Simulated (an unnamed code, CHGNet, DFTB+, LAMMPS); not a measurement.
## Diamond-structure Si, Voigt–Reuss–Hill bulk modulus

Reference value: 99 GPa (measured, temperature not stated, no zero-point or thermal correction, from single-crystal Cij; as tabulated in Råsander and Moram (2015), arXiv:1505.02379).

```json
[
 {"level (code)": "EDIP Si.edip (LAMMPS)", "value (GPa)": "100", "cell (Å³/atom)": "20.02", "difference (%)": "+1.0"},
 {"level (code)": "DFTB cp2k-nonscc (DFTB+)", "value (GPa)": "126", "cell (Å³/atom)": "19.81", "difference (%)": "+27"},
 {"level (code)": "CHGNet-r²SCAN", "value (GPa)": "79.2", "cell (Å³/atom)": "20.14", "difference (%)": "-20.0"},
 {"level (code)": "LC-ωPBE (unnamed code)", "value (GPa)": "114", "cell (Å³/atom)": "19.58", "difference (%)": "+15.2"},
 {"level (code)": "r²SCANh (unnamed code)", "value (GPa)": "99.6", "cell (Å³/atom)": "20.09", "difference (%)": "+0.6"}
]
```

Leaving aside EDIP Si.edip (such potentials are often fitted to it): The reference's temperature isn't stated, so close values are not ranked against it.

The measured value isn't corrected to a static lattice, so vibrations enter the comparison. A static lattice is as a rule stiffer than a warm one, by over a tenth in soft solids.  DFTB cp2k-nonscc: this tight-binding set is not self-consistent in the charges. Each level is taken at its own relaxed cell. Cutoffs differ between the levels. The unnamed code's density-functional and Hartree–Fock values are scalar-relativistic unless marked +SOC, with PAW data made under PBE.

Empirical potentials (EDIP Si.edip) are fitted to chosen data: where that held the value shown, agreement is built in, and what lay outside the fit can be far off. Machine-learned potentials (CHGNet-r²SCAN) are trained on DFT data: a solid inside that data is no test of them.

Differences are worked out from the printed values.

The unnamed code is a first-principles code.
